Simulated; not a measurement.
**CHAlP+ (triplet): one geometry, many settings**

What do other methods and options give for CHAlP+ (triplet) at this geometry, and how long do they take?

Computed with an electronic-structure code, Gaussian basis. Level: the settings change from run to run.

25 further runs of the same task are left out: 8 that didn't finish, 17 set aside as unsound or not needed.

### 1 The system

The geometry is a PBE0/def2-TZVP stationary point (not a proven minimum) of the parent state, kept for this charge and spin.

4 atoms, charge 1, spin multiplicity 3.

Atoms are counted from 1 here; the program's logs count them from 0.

Bond lengths: Al1–C2 1.871 Å, Al1–P3 2.417 Å, C2–P3 1.736 Å, C2–H4 1.082 Å. Angles: C2–Al1–P3 45.6°, Al1–C2–P3 84.1°, Al1–C2–H4 136.4°, P3–C2–H4 139.5°, Al1–P3–C2 50.3°.

### 2 BCCD(T)/STO-3G

Contents of in.yaml:

```yaml
crystal:
  periodic: [false, false, false]
  atoms:
    - {symbol: Al, position_ang: [0.000000, -0.253363, 1.296835]}
    - {symbol: C, position_ang: [0.000000, 1.076140, -0.019890]}
    - {symbol: P, position_ang: [0.000000, -0.266821, -1.120624]}
    - {symbol: H, position_ang: [0.000000, 2.158231, -0.041450]}
basis:
  gaussian: {orbitals: STO-3G, fitting: {mean_field: def2-universal-jkfit}}
total_charge: 1
magnetization: {spin_polarized: true, initial_magnetization: 2}
hamiltonian: {xc: {name: B3LYP}}
correlation: {method: bccd_t, electrons: outside_noble_gas}
output: {forces: true}
```

Command:

```
$ dft run in.yaml --threads 1 --pin off --events-out ev --progress --plain --max-ram 2393MiB
```

The program printed:

```text
Functional definition: B3LYP
  name "B3LYP"
  cite "Stephens, Devlin, Chabalowski & Frisch, J. Phys. Chem. 98, 11623 (1994) doi:10.1021/j100096a001"
  cite "Becke, Phys. Rev. A 38, 3098 (1988) doi:10.1103/PhysRevA.38.3098"
  cite "Lee, Yang & Parr, Phys. Rev. B 37, 785 (1988) doi:10.1103/PhysRevB.37.785"
  cite "Vosko, Wilk & Nusair, Can. J. Phys. 58, 1200 (1980) doi:10.1139/p80-159"
  parameter a0 = 0.2
  parameter ax = 0.72
  parameter ac = 0.81
  exchange = (1 - a0 - ax)*slater_x + ax*b88_x + a0*exact_x
  correlation = (1 - ac)*vwn_rpa_c + ac*lyp_c
349 factors; integrals over basis functions are off by at most 8.1e-3 eV
mean field evaluation 1: about -16716.1012 eV, gradient 3.7e1 eV
mean field evaluation 2: about -16716.1003 eV, gradient 3.7e1 eV
mean field evaluation 4: about -16726.6552 eV, gradient 3.1e1 eV
mean field evaluation 8: about -16733.3040 eV, gradient 2.3e-1 eV
mean field evaluation 16: about -16733.3065 eV, gradient 5.5e-5 eV
mean field evaluation 32: about -16730.4375 eV, gradient 1.5e-6 eV
mean field evaluation 64: about -16686.4868 eV, gradient 2.1e1 eV
mean field -16733.30649272 eV, -614.9376713648 hartree, gradient 2.1e-6 eV, S^2 2.004794; 4 other end points of the search recorded, 0 dependent functions left out
11 core orbitals not correlated: weight in the atoms' cores, before any rotation towards them, 0.999 or more for the frozen orbitals, at most 0.000 for the correlated occupied ones
reference -16698.13443880 eV, -613.6451222238 hartree; 7, 5 occupied and 6, 8 virtual orbitals, 349 factors
second order -4.19047162 eV of doubles, -0.11779638 eV of singles
cycle   1  -4.29175905 eV  change    1.6e-2 eV  update   8.3e-2
cycle   2  -4.53555432 eV  change   -2.4e-1 eV  update   3.7e-2
cycle   3  -4.64478416 eV  change   -1.1e-1 eV  update   2.1e-2
cycle   4  -4.66478768 eV  change   -2.0e-2 eV  update   9.5e-3
cycle   5  -4.67118026 eV  change   -6.4e-3 eV  update   4.9e-3
cycle   6  -4.67256260 eV  change   -1.4e-3 eV  update   3.0e-3
cycle   7  -4.67342798 eV  change   -8.7e-4 eV  update   1.6e-3
cycle   8  -4.67452244 eV  change   -1.1e-3 eV  update   7.4e-4
cycle   9  -4.67465803 eV  change   -1.4e-4 eV  update   3.5e-4
cycle  10  -4.67468352 eV  change   -2.5e-5 eV  update   2.0e-4
cycle  11  -4.67475064 eV  change   -6.7e-5 eV  update   1.1e-4
cycle  12  -4.67473116 eV  change    1.9e-5 eV  update   5.6e-5
cycle  13  -4.67473531 eV  change   -4.1e-6 eV  update   2.3e-5
cycle  14  -4.67471224 eV  change    2.3e-5 eV  update   1.1e-5
cycle  15  -4.67471089 eV  change    1.4e-6 eV  update   5.7e-6
cycle  16  -4.67470533 eV  change    5.6e-6 eV  update   3.0e-6
cycle  17  -4.67470498 eV  change    3.5e-7 eV  update   1.4e-6
cycle  18  -4.67470515 eV  change   -1.7e-7 eV  update   8.0e-7
cycle  19  -4.67470501 eV  change    1.4e-7 eV  update   4.7e-7
perturbative correction -0.13473519 eV, -0.0049514271 hartree
the calculation of the forces begins
Total energy: -16702.94387901 eV, -613.8218658915 hartree
Atom 0 at     0.000000    -0.253363     1.296835 Å, force    -0.000000    -0.744878     0.481623 eV/Å
Atom 1 at     0.000000     1.076140    -0.019890 Å, force    -0.000000    -2.064453    -1.845183 eV/Å
Atom 2 at     0.000000    -0.266821    -1.120624 Å, force    -0.000000     1.627484     1.498064 eV/Å
Atom 3 at     0.000000     2.158231    -0.041450 Å, force     0.000000     1.181847    -0.134504 eV/Å
Dipole moment:     0.000000    -0.198786     0.656386 e Å
```

Wall time 8 s (1 thread of Intel Xeon at 2.50GHz, shared host).

From the report: ⟨S²⟩ of the determinant 2.005 (pure triplet: 2.00); correlation -4.8094 eV; largest double amplitude 0.21.

### 3 BCCD on ROHF/cc-pVDZ

Contents of in.yaml:

```yaml
crystal:
  periodic: [false, false, false]
  atoms:
    - {symbol: Al, position_ang: [0.000000, -0.253363, 1.296835]}
    - {symbol: C, position_ang: [0.000000, 1.076140, -0.019890]}
    - {symbol: P, position_ang: [0.000000, -0.266821, -1.120624]}
    - {symbol: H, position_ang: [0.000000, 2.158231, -0.041450]}
basis:
  gaussian: {orbitals: cc-pVDZ}
total_charge: 1
magnetization: {spin_polarized: false, initial_magnetization: 2}
correlation: {method: bccd, electrons: outside_noble_gas}
scf: {omitted_lower_state_checks: [cluster_reference]}
output: {forces: true}
```

Same command.

The program printed:

```text
Functional definition: HF
  name "HF"
  cite "Fock, Z. Phys. 61, 126 (1930) doi:10.1007/BF01340294"
  parent pbe
  exchange = exact_x
  correlation = 0
these checks for a lower state are left out or cut short: cluster_reference
551 factors; integrals over basis functions are off by at most 9.8e-4 eV
mean field evaluation 1: about -16887.2270 eV, gradient 3.8e1 eV
mean field evaluation 2: about -16887.2998 eV, gradient 3.7e1 eV
mean field evaluation 4: about -16891.8545 eV, gradient 4.5e0 eV
mean field evaluation 8: about -16892.0484 eV, gradient 8.0e-1 eV
mean field evaluation 16: about -16892.0731 eV, gradient 1.2e-5 eV
mean field evaluation 32: about -16890.2945 eV, gradient 1.5e-6 eV
mean field -16892.07307366 eV, -620.7722355988 hartree, gradient 1.4e-6 eV, S^2 2.000000; 2 other end points of the search recorded, 0 dependent functions left out
11 core orbitals not correlated: weight in the atoms' cores, before any rotation towards them, 1.000 or more for the frozen orbitals, at most 0.000 for the correlated occupied ones
reference -16892.07307366 eV, -620.7722355988 hartree; 7, 5 occupied and 37, 39 virtual orbitals, 551 factors
second order -7.21008574 eV of doubles, -0.09303118 eV of singles
cycle   1  -7.53672703 eV  change   -2.3e-1 eV  update   9.6e-2
cycle   2  -7.83840947 eV  change   -3.0e-1 eV  update   3.7e-2
cycle   3  -7.90727309 eV  change   -6.9e-2 eV  update   2.2e-2
cycle   4  -7.90701350 eV  change    2.6e-4 eV  update   1.1e-2
cycle   5  -7.90032776 eV  change    6.7e-3 eV  update   5.4e-3
cycle   6  -7.89940065 eV  change    9.3e-4 eV  update   2.5e-3
cycle   7  -7.89907609 eV  change    3.2e-4 eV  update   1.2e-3
cycle   8  -7.89897976 eV  change    9.6e-5 eV  update   5.9e-4
cycle   9  -7.89903272 eV  change   -5.3e-5 eV  update   2.5e-4
cycle  10  -7.89890640 eV  change    1.3e-4 eV  update   1.2e-4
cycle  11  -7.89897814 eV  change   -7.2e-5 eV  update   6.2e-5
cycle  12  -7.89895209 eV  change    2.6e-5 eV  update   3.2e-5
cycle  13  -7.89896697 eV  change   -1.5e-5 eV  update   1.6e-5
cycle  14  -7.89895709 eV  change    9.9e-6 eV  update   8.9e-6
cycle  15  -7.89895493 eV  change    2.2e-6 eV  update   4.9e-6
cycle  16  -7.89895405 eV  change    8.8e-7 eV  update   2.8e-6
cycle  17  -7.89895483 eV  change   -7.8e-7 eV  update   1.7e-6
cycle  18  -7.89895521 eV  change   -3.8e-7 eV  update   8.0e-7
the calculation of the forces begins
Total energy: -16899.97202887 eV, -621.0625168486 hartree
Atom 0 at     0.000000    -0.253363     1.296835 Å, force     0.000000    -1.240089     1.782324 eV/Å
Atom 1 at     0.000000     1.076140    -0.019890 Å, force     0.000000    -1.149862    -2.436537 eV/Å
Atom 2 at     0.000000    -0.266821    -1.120624 Å, force    -0.000000     1.723288     0.776240 eV/Å
Atom 3 at     0.000000     2.158231    -0.041450 Å, force    -0.000000     0.666663    -0.122027 eV/Å
Dipole moment:    -0.000000    -0.047663     0.518423 e Å
Checks for a lower state left out: cluster_reference
```

It took 14 s on 1 thread of Intel Xeon at 2.50GHz, shared host.

From the report: correlation -7.8990 eV; largest double amplitude 0.10.

### 4 CCSD(T) on ROHF/6-31G*

in.yaml, as its differences from that of step 3:

```diff
@@ -8,7 +8,6 @@
 basis:
-  gaussian: {orbitals: cc-pVDZ}
+  gaussian: {orbitals: "6-31G*"}
 total_charge: 1
 magnetization: {spin_polarized: false, initial_magnetization: 2}
-correlation: {method: bccd, electrons: outside_noble_gas}
-scf: {omitted_lower_state_checks: [cluster_reference]}
+correlation: {method: ccsd_t, electrons: valence, diis_vectors: 1}
 output: {forces: true}
```

Launched as before.

The program printed:

```text
Functional definition: HF
  name "HF"
  cite "Fock, Z. Phys. 61, 126 (1930) doi:10.1007/BF01340294"
  parent pbe
  exchange = exact_x
  correlation = 0
506 factors; integrals over basis functions are off by at most 6.9e-4 eV
mean field evaluation 1: about -16886.8285 eV, gradient 3.6e1 eV
mean field evaluation 2: about -16886.8727 eV, gradient 3.6e1 eV
mean field evaluation 4: about -16890.8911 eV, gradient 4.6e0 eV
mean field evaluation 8: about -16891.0738 eV, gradient 8.1e-1 eV
mean field evaluation 16: about -16886.8265 eV, gradient 3.6e1 eV
mean field evaluation 32: about -16889.3696 eV, gradient 1.7e-1 eV
mean field evaluation 64: about -16889.3742 eV, gradient 1.3e-1 eV
mean field evaluation 96: about -16888.4459 eV, gradient 4.9e-2 eV
mean field evaluation 128: about -16887.5471 eV, gradient 8.2e-3 eV
mean field evaluation 160: about -16887.5417 eV, gradient 3.2e0 eV
mean field evaluation 192: about -16889.3749 eV, gradient 6.9e-3 eV
mean field evaluation 224: about -16886.5843 eV, gradient 6.2e-1 eV
mean field evaluation 256: about -16884.3736 eV, gradient 1.9e1 eV
mean field -16891.09814159 eV, -620.7364075058 hartree, gradient 8.0e-6 eV, S^2 2.000000; 4 other end points of the search recorded, 0 dependent functions left out
mean field evaluation 288: about -16891.3528 eV, gradient 3.1e-4 eV
mean field evaluation 320: about -16891.2860 eV, gradient 1.9e-3 eV
mean field evaluation 352: about -16889.4514 eV, gradient 4.6e-2 eV
determinant -16891.09814159 eV, -620.7364075058 hartree, with singles and doubles -16898.79048226 eV, -621.0190958114 hartree
determinant -16889.37492274 eV, -620.6730803810 hartree, with singles and doubles -16896.39336276 eV, -620.9310032945 hartree
determinant -16888.44606607 eV, -620.6389455283 hartree, with singles and doubles -16896.16763632 eV, -620.9227080009 hartree
determinant -16887.96880507 eV, -620.6214065099 hartree, with singles and doubles -16895.68617425 eV, -620.9050145964 hartree
11 core orbitals not correlated: weight in the atoms' cores, before any rotation towards them, 1.000 or more for the frozen orbitals, at most 0.000 for the correlated occupied ones
reference -16891.09814159 eV, -620.7364075058 hartree; 7, 5 occupied and 37, 39 virtual orbitals, 506 factors
second order -7.01089297 eV of doubles, -0.09128140 eV of singles
cycle   1  -7.69217048 eV  change    1.7e-4 eV  update   1.5e-3
cycle   2  -7.69271473 eV  change   -5.4e-4 eV  update   1.1e-3
cycle   3  -7.69226442 eV  change    4.5e-4 eV  update   5.2e-4
cycle   4  -7.69254251 eV  change   -2.8e-4 eV  update   2.3e-4
cycle   5  -7.69266055 eV  change   -1.2e-4 eV  update   1.4e-4
cycle   6  -7.69276814 eV  change   -1.1e-4 eV  update   8.3e-5
cycle   7  -7.69282114 eV  change   -5.3e-5 eV  update   5.2e-5
cycle   8  -7.69283845 eV  change   -1.7e-5 eV  update   3.2e-5
cycle   9  -7.69285184 eV  change   -1.3e-5 eV  update   2.0e-5
cycle  10  -7.69285224 eV  change   -4.0e-7 eV  update   1.3e-5
cycle  11  -7.69285748 eV  change   -5.2e-6 eV  update   8.2e-6
cycle  12  -7.69285704 eV  change    4.4e-7 eV  update   5.1e-6
cycle  13  -7.69285942 eV  change   -2.4e-6 eV  update   3.3e-6
cycle  14  -7.69285917 eV  change    2.5e-7 eV  update   2.1e-6
cycle  15  -7.69286015 eV  change   -9.8e-7 eV  update   1.4e-6
cycle  16  -7.69285999 eV  change    1.6e-7 eV  update   8.7e-7
perturbative correction -0.43741065 eV, -0.0160745450 hartree
the calculation of the forces begins
Total energy: -16899.22841223 eV, -621.0351894408 hartree
Atom 0 at     0.000000    -0.253363     1.296835 Å, force    -0.000000    -1.155941     1.324539 eV/Å
Atom 1 at     0.000000     1.076140    -0.019890 Å, force     0.000000    -0.972950    -2.354419 eV/Å
Atom 2 at     0.000000    -0.266821    -1.120624 Å, force     0.000000     1.721279     1.145938 eV/Å
Atom 3 at     0.000000     2.158231    -0.041450 Å, force    -0.000000     0.407612    -0.116058 eV/Å
Dipole moment:     0.000000    -0.016662     0.488880 e Å
```

Run time: 27 s. Hardware: 1 thread of Intel Xeon at 2.50GHz, shared host.

From the report: correlation -8.1303 eV; T1 0.032; largest double amplitude 0.10.

### 5 CISD/def2-SVP

in.yaml, as its differences from that of step 4:

```diff
@@ -8,6 +8,5 @@
 basis:
-  gaussian: {orbitals: "6-31G*"}
+  gaussian: {orbitals: def2-SVP}
 total_charge: 1
 magnetization: {spin_polarized: false, initial_magnetization: 2}
-correlation: {method: ccsd_t, electrons: valence, diis_vectors: 1}
-output: {forces: true}
+correlation: {active_space: {ras: {orbitals: [5, 2, 37], electrons: 12, max_holes: 2, max_particles: 2}, fixed_orbitals: true}}
```

The command is unchanged.

The program printed:

```text
Functional definition: HF
  name "HF"
  cite "Fock, Z. Phys. 61, 126 (1930) doi:10.1007/BF01340294"
  parent pbe
  exchange = exact_x
  correlation = 0
515 factors; integrals over basis functions are off by at most 1.0e-3 eV
mean field evaluation 1: about -16881.1854 eV, gradient 3.8e1 eV
mean field evaluation 2: about -16881.1915 eV, gradient 3.8e1 eV
mean field evaluation 4: about -16885.8401 eV, gradient 4.6e0 eV
mean field evaluation 8: about -16886.0446 eV, gradient 1.5e-1 eV
mean field evaluation 16: about -16882.7962 eV, gradient 1.6e0 eV
mean field evaluation 32: about -16886.0338 eV, gradient 3.8e-1 eV
mean field -16886.04506919 eV, -620.5507105205 hartree, gradient 3.3e-6 eV, S^2 2.000000; 2 other end points of the search recorded, 0 dependent functions left out
reference -16886.04506919 eV, -620.5507105205 hartree; 18, 16 occupied and 37, 39 virtual orbitals, 515 factors
state -16893.14686913 eV, -620.8116968545 hartree
Total energy: -16893.14686913 eV, -620.8116968545 hartree
```

Run time: 11 s. Hardware: 1 thread of Intel Xeon at 2.50GHz, shared host.

From the report: 156,594 determinants.

### 6 BCCD(T) on ROHF/def2-SVP

in.yaml, as its differences from that of step 5:

```diff
@@ -11,2 +11,3 @@
 magnetization: {spin_polarized: false, initial_magnetization: 2}
-correlation: {active_space: {ras: {orbitals: [5, 2, 37], electrons: 12, max_holes: 2, max_particles: 2}, fixed_orbitals: true}}
+correlation: {method: bccd_t, electrons: valence}
+output: {forces: true}
```

Same command.

The program printed:

```text
Functional definition: HF
  name "HF"
  cite "Fock, Z. Phys. 61, 126 (1930) doi:10.1007/BF01340294"
  parent pbe
  exchange = exact_x
  correlation = 0
515 factors; integrals over basis functions are off by at most 1.0e-3 eV
mean field evaluation 1: about -16881.1854 eV, gradient 3.8e1 eV
mean field evaluation 2: about -16881.1915 eV, gradient 3.8e1 eV
mean field evaluation 4: about -16885.8401 eV, gradient 4.6e0 eV
mean field evaluation 8: about -16886.0446 eV, gradient 1.5e-1 eV
mean field evaluation 16: about -16885.8340 eV, gradient 4.5e0 eV
mean field evaluation 32: about -16885.0588 eV, gradient 2.1e0 eV
mean field evaluation 64: about -16883.3928 eV, gradient 2.2e-1 eV
mean field evaluation 96: about -16882.2742 eV, gradient 8.3e0 eV
mean field evaluation 128: about -16884.2867 eV, gradient 1.1e-2 eV
mean field evaluation 160: about -16883.3939 eV, gradient 4.3e-2 eV
mean field evaluation 192: about -16882.4122 eV, gradient 3.2e-1 eV
mean field evaluation 224: about -16882.5915 eV, gradient 9.7e0 eV
mean field -16886.04506919 eV, -620.5507105205 hartree, gradient 3.3e-6 eV, S^2 2.000000; 3 other end points of the search recorded, 0 dependent functions left out
mean field evaluation 256: about -16886.2823 eV, gradient 1.4e-1 eV
mean field evaluation 288: about -16884.3660 eV, gradient 7.1e-2 eV
determinant -16886.04506919 eV, -620.5507105205 hartree, with singles and doubles -16893.90673093 eV, -620.8396212605 hartree
determinant -16884.28671851 eV, -620.4860923245 hartree, with singles and doubles -16891.50326091 eV, -620.7512953665 hartree
determinant -16883.39409685 eV, -620.4532890835 hartree, with singles and doubles -16891.31122132 eV, -620.7442380415 hartree
11 core orbitals not correlated: weight in the atoms' cores, before any rotation towards them, 1.000 or more for the frozen orbitals, at most 0.000 for the correlated occupied ones
reference -16886.04506919 eV, -620.5507105205 hartree; 7, 5 occupied and 37, 39 virtual orbitals, 515 factors
second order -7.16708734 eV of doubles, -0.09049886 eV of singles
cycle   1  -7.83646942 eV  change    2.5e-2 eV  update   8.8e-3
cycle   2  -7.84742978 eV  change   -1.1e-2 eV  update   3.3e-3
cycle   3  -7.84354689 eV  change    3.9e-3 eV  update   2.1e-3
cycle   4  -7.84358704 eV  change   -4.0e-5 eV  update   1.2e-3
cycle   5  -7.84415908 eV  change   -5.7e-4 eV  update   5.0e-4
cycle   6  -7.84420266 eV  change   -4.4e-5 eV  update   1.9e-4
cycle   7  -7.84417117 eV  change    3.1e-5 eV  update   8.2e-5
cycle   8  -7.84417644 eV  change   -5.3e-6 eV  update   4.8e-5
cycle   9  -7.84415837 eV  change    1.8e-5 eV  update   2.7e-5
cycle  10  -7.84415387 eV  change    4.5e-6 eV  update   1.2e-5
cycle  11  -7.84415511 eV  change   -1.2e-6 eV  update   5.9e-6
cycle  12  -7.84415173 eV  change    3.4e-6 eV  update   3.2e-6
cycle  13  -7.84415364 eV  change   -1.9e-6 eV  update   1.8e-6
cycle  14  -7.84415254 eV  change    1.1e-6 eV  update   1.0e-6
cycle  15  -7.84415278 eV  change   -2.4e-7 eV  update   5.2e-7
perturbative correction -0.45886954 eV, -0.0168631447 hartree
the calculation of the forces begins
Total energy: -16894.34809151 eV, -620.8558409627 hartree
Atom 0 at     0.000000    -0.253363     1.296835 Å, force     0.000000    -1.093776     1.383248 eV/Å
Atom 1 at     0.000000     1.076140    -0.019890 Å, force     0.000000    -1.307988    -2.317284 eV/Å
Atom 2 at     0.000000    -0.266821    -1.120624 Å, force    -0.000000     1.728065     1.042676 eV/Å
Atom 3 at     0.000000     2.158231    -0.041450 Å, force    -0.000000     0.673699    -0.108641 eV/Å
Dipole moment:     0.000000    -0.049070     0.528876 e Å
```

It took 30 s on 1 thread of Intel Xeon at 2.50GHz, shared host; peak memory 0.26 GiB.

From the report: correlation -8.3030 eV; largest double amplitude 0.10.

(Part 1 of 2 ends here.)
